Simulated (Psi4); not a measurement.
CH₃Cl, charge -1, doublet, at the geometry of the source list (a state made from the parent by changing its charge; the spin is typed, not shown lowest) (a gas-phase anion, which may not be bound at this level); TPSS/def2-SV(P) (Psi4 1.11).

Here is a job for Psi4.
```
memory 2 GB

molecule mol {
-1 2
  C    -0.149500   -0.008000   -0.003900
  Cl    1.620700    0.086600    0.042100
  H    -0.435900   -0.647800   -0.832500
  H    -0.493700   -0.425300    0.937000
  H    -0.541500    0.994500   -0.142800
}

set basis def2-sv(p)
set reference uks
set scf_type direct

energy('tpss')
print_variables()
```

It wrote (shortened):

```
   => Loading Basis Set <=

    Name: DEF2-SV(P)
    Role: ORBITAL
    Keyword: BASIS

         ---------------------------------------------------------
                                   SCF
               by Justin Turney, Rob Parrish, Andy Simmonett
                          and Daniel G. A. Smith
                              UKS Reference
         ---------------------------------------------------------

  ==> Geometry <==

    Molecular point group: c1
    Full point group: C1

    Geometry (in Angstrom), charge = -1, multiplicity = 2:

       Center              X                  Y                   Z               Mass
    ------------   -----------------  -----------------  -----------------  -----------------
         C           -1.217612058578    -0.065070509046    -0.031640036538    12.000000000000
         CL           0.552587941422     0.029529490954     0.014359963462    34.968852682000
         H           -1.504012058578    -0.704870509046    -0.860240036538     1.007825032230
         H           -1.561812058578    -0.482370509046     0.909259963462     1.007825032230
         H           -1.609612058578     0.937429490954    -0.170540036538     1.007825032230

  Running in c1 symmetry.

  Rotational constants: A =      5.25335  B =      0.44902  C =      0.44902 [cm^-1]
  Rotational constants: A = 157491.37396  B =  13461.23847  C =  13461.21360 [MHz]
  Nuclear repulsion =   51.576487741635169

  Charge       = -1
  Multiplicity = 2
  Electrons    = 27
  Nalpha       = 14
  Nbeta        = 13

  ==> Algorithm <==

  SCF Algorithm Type is DIRECT.
  DIIS enabled.
  MOM disabled.
  Fractional occupation disabled.
  Guess Type is SAD.
  Energy threshold   = 1.00e-06
  Density threshold  = 1.00e-06
  Integral threshold = 1.00e-12

  ==> Primary Basis <==

  Basis Set: DEF2-SV(P)
    Blend: DEF2-SV(P)
    Number of shells: 20
    Number of basis functions: 38
    Number of Cartesian functions: 40
    Spherical Harmonics?: true
    Max angular momentum: 2

  ==> DFT Potential <==

   => LibXC <=

    Version 7.1.2
    S. Lehtola, C. Steigemann, M. J. T. Oliveira, and M. A. L. Marques,  SoftwareX 7, 1–5 (2018) (10.1016/j.softx.2017.11.002)

   => Composite Functional: TPSS <=

    TPSS Meta-GGA XC Functional

    J. Tao, et al., Phys. Rev. Lett., 91, 146401, 2003

    Deriv               =              1
    GGA                 =           TRUE
    Meta                =           TRUE

    Exchange Hybrid     =          FALSE
    MP2 Hybrid          =          FALSE

   => Exchange Functionals <=

    1.0000   XC_MGGA_X_TPSS

   => Correlation Functionals <=

    1.0000   XC_MGGA_C_TPSS

   => LibXC Density Thresholds  <==

    XC_MGGA_C_TPSS:  1.00E-15
    XC_MGGA_X_TPSS:  1.00E-15

   => Molecular Quadrature <=

    Radial Scheme          =       TREUTLER
    Pruning Scheme         =           NONE
    Nuclear Scheme         =       TREUTLER

    Blocking Scheme        =         OCTREE
    BS radius alpha        =              1
    Pruning alpha          =              1
    Radial Points          =             75
    Spherical Points       =            302
    Total Points           =         107444
    Total Blocks           =            867
    Max Points             =            256
    Max Functions          =             38
    Weights Tolerance      =       1.00E-15

   => Loading Basis Set <=

    Name: (DEF2-SV(P) AUX)
    Role: JKFIT
    Keyword: DF_BASIS_SCF

  Starting with a DF guess...

  ==> Integral Setup <==

  SCF_SUBTYPE=INCORE selected. In-core MEM_DF algorithm will be used.
  Using in-core AOs.

  ==> MemDFJK: Density-Fitted J/K Matrices <==

    J tasked:                   Yes
    K tasked:                    No
    wK tasked:                   No
    Algorithm:                 Core
    Schwarz Cutoff:           1E-12
    Mask sparsity (%):       0.1385
    Fitting Condition:        1E-10

   => Auxiliary Basis Set <=

  Basis Set: (DEF2-SV(P) AUX)
    Blend: DEF2-UNIVERSAL-JKFIT
    Number of shells: 81
    Number of basis functions: 257
    Number of Cartesian functions: 304
    Spherical Harmonics?: true
    Max angular momentum: 4

  Minimum eigenvalue in the overlap matrix is 1.1211956334E-02.
  Reciprocal condition number of the overlap matrix is 2.4105249431E-03.
    Using symmetric orthogonalization.

  ==> Pre-Iterations <==

  SCF Guess: Superposition of Atomic Densities via on-the-fly atomic UHF (no occupation information).

   -------------------------
    Irrep   Nso     Nmo
   -------------------------
     A         38      38
   -------------------------
    Total      38      38
   -------------------------

  ==> Iterations <==

                           Total Energy        Delta E     RMS |[F,P]|

   @DF-UKS iter SAD:  -499.69025281117712   -4.99690e+02   0.00000e+00
   @DF-UKS iter   1:  -499.44705979511366    2.43193e-01   2.10950e-02 DIIS/ADIIS
   @DF-UKS iter   2:  -499.02272234503141    4.24337e-01   2.90656e-02 DIIS/ADIIS
   @DF-UKS iter   3:  -499.81814165473793   -7.95419e-01   3.25029e-03 DIIS/ADIIS
   @DF-UKS iter   4:  -499.82242073397208   -4.27908e-03   2.29653e-03 DIIS/ADIIS
   @DF-UKS iter   5:  -499.82714468230552   -4.72395e-03   5.52538e-04 DIIS/ADIIS
   @DF-UKS iter   6:  -499.82738457699259   -2.39895e-04   1.49483e-04 DIIS/ADIIS
   @DF-UKS iter   7:  -499.82740350836400   -1.89314e-05   2.09666e-05 DIIS
   @DF-UKS iter   8:  -499.82740398535350   -4.76989e-07   5.24029e-06 DIIS
   @DF-UKS iter   9:  -499.82740402616491   -4.08114e-08   1.69956e-06 DIIS
   @DF-UKS iter  10:  -499.82740403064173   -4.47682e-09   8.13350e-07 DIIS

  DF guess converged.

  ==> DirectJK: Integral-Direct J/K Matrices <==

    J tasked:                  Yes
    K tasked:                   No
    wK tasked:                  No
    Integrals threads:           1
    Screening Type:           CSAM
    Screening Cutoff:        1E-12
    Incremental Fock:           No

   @UKS iter  11:  -499.82734268243246   -4.99827e+02   4.21046e-06 DIIS
   @UKS iter  12:  -499.82734270263666   -2.02042e-08   1.69109e-06 DIIS
   @UKS iter  13:  -499.82734270118584    1.45081e-09   1.97865e-06 DIIS
   @UKS iter  14:  -499.82734270529636   -4.11052e-09   3.57653e-07 DIIS
  Energy and wave function converged.

  ==> Post-Iterations <==

   Electrons on quadrature grid:
      Nalpha   =   13.9999992135 ; deviation = -7.865e-07
      Nbeta    =   13.0000005047 ; deviation = 5.047e-07
      Ntotal   =   26.9999997182 ; deviation = -2.818e-07

   @Spin Contamination Metric:   1.076765338E-03
   @S^2 Expected:                7.500000000E-01
   @S^2 Observed:                7.510767653E-01
   @S   Expected:                5.000000000E-01
   @S   Observed:                5.000000000E-01

    Orbital Energies [Eh]
    ---------------------

    Alpha Occupied:

       1A   -100.708728     2A     -9.768560     3A     -8.982095
       4A     -6.768533     5A     -6.758917     6A     -6.758917
       7A     -0.545274     8A     -0.374782     9A     -0.167357
      10A     -0.167347    11A     -0.138359    12A     -0.025619
      13A     -0.025617    14A      0.220727

    Alpha Virtual:

      15A      0.274258    16A      0.292825    17A      0.292826
      18A      0.595809    19A      0.630848    20A      0.630857
      21A      0.718717    22A      0.864598    23A      0.884470
      24A      0.884484    25A      0.980369    26A      0.980370
      27A      1.003470    28A      1.004510    29A      1.004513
      30A      1.009019    31A      1.141690    32A      1.141696
      33A      1.514420    34A      1.922329    35A      1.922333
      36A      2.336835    37A      2.336849    38A      2.340880

    Beta Occupied:

       1A   -100.707939     2A     -9.759968     3A     -8.981337
       4A     -6.766491     5A     -6.758373     6A     -6.758373
       7A     -0.537150     8A     -0.366860     9A     -0.158130
      10A     -0.158120    11A     -0.127593    12A     -0.020868
      13A     -0.020867

    Beta Virtual:

      14A      0.250647    15A      0.291899    16A      0.320586
      17A      0.320588    18A      0.613588    19A      0.636261
      20A      0.636270    21A      0.726103    22A      0.876994
      23A      0.904391    24A      0.904402    25A      0.987176
      26A      0.987178    27A      1.011998    28A      1.012001
      29A      1.014644    30A      1.020230    31A      1.145966
      32A      1.145973    33A      1.525498    34A      1.944463
      35A      1.944469    36A      2.366365    37A      2.374889
      38A      2.374899

    Final Occupation by Irrep:
              A
    DOCC [    13 ]
    SOCC [     1 ]
    NA   [    14 ]
    NB   [    13 ]

  @UKS Final Energy:  -499.82734270529636

   => Energetics <=

    Nuclear Repulsion Energy =             51.5764877416351695
    One-Electron Energy =                -796.8216885412681449
    Two-Electron Energy =                 280.4846810761099505
    DFT Exchange-Correlation Energy =     -35.0668229817733987
    Empirical Dispersion Energy =           0.0000000000000000
    VV10 Nonlocal Energy =                  0.0000000000000000
    Total Energy =                       -499.8273427052963598

  UHF NO Occupations:
  HONO-2 :   12  A 1.9998554
  HONO-1 :   13  A 1.9998335
  HONO-0 :   14  A 1.0000000
  LUNO+0 :   15  A 0.0001665
  LUNO+1 :   16  A 0.0001446
  LUNO+2 :   17  A 0.0001446
  LUNO+3 :   18  A 0.0000490

Computation Completed

Properties will be evaluated at   0.000000,   0.000000,   0.000000 [a0]

Properties computed using the SCF density matrix

 Multipole Moments:

 ------------------------------------------------------------------------------------
     Multipole            Electronic (a.u.)      Nuclear  (a.u.)        Total (a.u.)
 ------------------------------------------------------------------------------------

 L = 1.  Multiply by 2.5417464519 to convert [e a0] to [Debye]
 Dipole X            :          6.5059323           -4.8889360            1.6169962
 Dipole Y            :          0.3476357           -0.2612230            0.0864127
 Dipole Z            :          0.1691394           -0.1270670            0.0420725
 Magnitude           :                                                    1.6198500

 ------------------------------------------------------------------------------------

  Variable Map:
  ----------------------------------------------------------------------------
  "CURRENT ENERGY"              =>    -499.827342705296
  "CURRENT REFERENCE ENERGY"    =>    -499.827342705296
  "DD SOLVATION ENERGY"         =>       0.000000000000
  "DFT FUNCTIONAL TOTAL ENERGY" =>    -499.827342705296
  "DFT TOTAL ENERGY"            =>    -499.827342705296
  "DFT VV10 ENERGY"             =>       0.000000000000
  "DFT XC ENERGY"               =>     -35.066822981773
  "GRID ELECTRONS ALPHA"        =>      13.999999213511
  "GRID ELECTRONS BETA"         =>      13.000000504721
  "GRID ELECTRONS TOTAL"        =>      26.999999718231
  "NUCLEAR REPULSION ENERGY"    =>      51.576487741635
  "ONE-ELECTRON ENERGY"         =>    -796.821688541268
  "PCM POLARIZATION ENERGY"     =>       0.000000000000
  "PE ENERGY"                   =>       0.000000000000
  "SCF ITERATION ENERGY"        =>    -499.827342705296
  "SCF ITERATIONS"              =>      14.000000000000
  "SCF TOTAL ENERGY"            =>    -499.827342705296
  "TWO-ELECTRON ENERGY"         =>     280.484681076110
  "XC GRID RADIAL POINTS"       =>      75.000000000000
  "XC GRID SPHERICAL POINTS"    =>     302.000000000000
  "XC GRID TOTAL POINTS"        =>  107444.000000000000

  Array Variable Map:
  ----------------------------------------------------------------------------
  "CURRENT DIPOLE"              =>       1.616996239086 ... 0.042072450809 1 by 3
  "SCF DIPOLE"                  =>       1.616996239086 ... 0.042072450809 1 by 3
  "SCF TOTAL ENERGIES"          =>    -499.827342682432 ... -499.827342705296 1 by 4
```
